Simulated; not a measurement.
**Pb: computed property card**

Pb (fcc (Cu type), Fm-3m), a = b = c = 5.041 Å, α = β = γ = 90.00°; the cell used has 1 atom.

Space group Fm-3m (No. 225), fcc (Cu type); conventional cell a = 5.041 Å, b = 5.041 Å, c = 5.041 Å, α = 90.00°, β = 90.00°, γ = 90.00°.

Method: DFT-PBE with PAW potentials. The cell and atoms are relaxed at this level. Other levels are named where they apply.

### Cell and energy

- Volume per atom: 32.03 Å³
- Density: 10.74 g/cm³

### Electronic structure

- Electronic character = metallic (no gap)
- Density of states at the Fermi level = 0.53 states/eV per atom (mean over ±0.08 eV)
- Gap with spin–orbit coupling = none (metallic)

### Mechanics

- Bulk modulus (Birch–Murnaghan fit) = 39.6 GPa
- Pressure derivative B′ = 4.7
- Elastic constants (relaxed ions, GPa) = C11 = 47.2, C12 = 35.5, C44 = 16.3
- Mechanical stability = stable (all eigenvalues of C positive)
- Hill bulk and shear moduli = 39.4 and 10.8 GPa
- Young's modulus = 29.7 GPa
- Poisson's ratio = 0.37
- Debye temperature from the elastic constants = 106 K

Measured values beside these (the calculation is for a static lattice, so differences also hold thermal and zero-point effects unless the basis says static lattice):

| quantity | measured | PBE | basis and source |
|---|---|---|---|
| a (Å) | 4.902 | 5.041 | static lattice; 0 K; as given in Gábor I. Csonka, John P. Perdew, Adrienn Ruzsinszky et al., Physical Review B (2009), arXiv:0903.4037 |
| B₀ (GPa) | 47.0 | 39.6 | static lattice; 0 K; corrected for temperature and zero-point phonon effects; as given in H. Levämäki, M. P. J. Punkkinen, K. Kokko et al., Physical Review B (2014), arXiv:1402.3671 |
| C11 (GPa) | 50.0 | 47.2 | temperature not stated; as given in Tobias Brink, Lena Langenohl, Hanna Bishara et al., Physical review. B. (2023), arXiv:2211.14170 |
| C12 (GPa) | 42.0 | 35.5 | temperature not stated; as given in Tobias Brink, Lena Langenohl, Hanna Bishara et al., Physical review. B. (2023), arXiv:2211.14170 |
| C44 (GPa) | 15.0 | 16.3 | temperature not stated; as given in Tobias Brink, Lena Langenohl, Hanna Bishara et al., Physical review. B. (2023), arXiv:2211.14170 |

The cell was relaxed with PBE under the symmetry of its start. As this level gives no gap, shear constants depend on the k-mesh and smearing (Fermi–Dirac, 0.1 eV here). Spin–orbit coupling is left out wherever it is not named.

Potentials: the later of the program's two PAW sets.
